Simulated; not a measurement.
1T (CdI2-type) HfSe2 was calculated with r²SCAN-D4 (PAW).

Settings: plane-wave cutoff 560 eV, 12×12×6 k mesh (along the axes of the cell as run), Fermi–Dirac smearing 0.01 eV, scalar-relativistic PAW data made under PBE.

Computed at the level's own relaxed cell.

Question: Give the computed bulk modulus, equilibrium volume per atom, lattice parameter a, smallest direct gap on the k points sampled and c axis length.

Answer: 
bulk modulus: 22.8 GPa
equilibrium volume per atom: 25.72 Å³/atom
lattice parameter a: 3.760 Å
smallest direct gap on the k points sampled: 1.79 eV
c axis length: 6.299 Å

Measured, for comparison: lattice constant a 3.748 Å (temperature not stated, not corrected to a static lattice; as tabulated in Björkman (2014), arXiv:1406.2436); lattice parameter c 6.153 Å (temperature not stated, zero-point anharmonic expansion removed (computed with revB86b-DF2); no thermal correction; as tabulated in Björkman (2014), arXiv:1406.2436). Computed (rounded) less measured: lattice constant a +0.3 %, lattice parameter c +2.4 %.

Note: the bulk modulus comes from volumes at which shape and atoms were relaxed.

Spin–orbit coupling is not included.

Static lattice: no zero-point or thermal effects.

Computing time: roughly 19 core-minutes.

The program is a code for electronic structure.
